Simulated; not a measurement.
The crystal of ZnSe2 (Pa-3), relaxed at this level, has 21.48 Å³/atom and a gap on the mesh of 0.81 eV:

Space group Pa-3 (No. 205). a = 6.364 Å, b = 6.364 Å, c = 6.364 Å, α = 90.00°, β = 90.00°, γ = 90.00°
```csv
atom,site,symmetry,x,y,z
Zn,4a,.-3.,0.5000,0.5000,0.0000
Se,8c,.3.,0.1086,0.8914,0.3914
```

From a supercell of 24 atoms with 16 Se sites, Se atoms were taken out at random (neutral cells). Vacancies this close interact, so the results aren't those of isolated ones. Each cell was relaxed without symmetry on coarser meshes and computed once more; the crystal stands on its own mesh of 4×4×4. Level of theory: DFT PBE, scalar-relativistic, plane waves, PAW.

Cutoff 420 eV; k points 3×3×3 on the computed 23-atom cell (Γ-centred); Gaussian smearing, width 0.02 eV; no spin polarisation.

Task: What do the vacancies cost, and what do they do to volume and gap?

Result: One draw a row:

| atoms removed | energy a vacancy, Se at its standard state (eV) | cell volume / perfect | gap on mesh (eV) | P (GPa) | largest force (eV/Å) |
| --- | --- | --- | --- | --- | --- |
| 1 | -0.08 | 1.235 | 1.62 | 0.0 | 0.12 |
| 2 | 0.11 | 1.136 | 1.25 | 0.0 | 0.02 |
| 3 | 0.05 | 1.078 | 1.39 | 0.0 | 0.05 |

In the cells with 1 and 2 and 3 removed, atoms moved by over 0.9 Å or the cell stretched by over 10 %: the lattice didn't survive, so the figure per defect isn't a defect energy.

The gap is read on a mesh, which can miss the band edges, so it can be too wide.

Cost: 6 runs of about 71 core-minutes in all (earlier runs that led there not counted), on Intel Xeon 6975P-C (Granite Rapids) (shared hosts).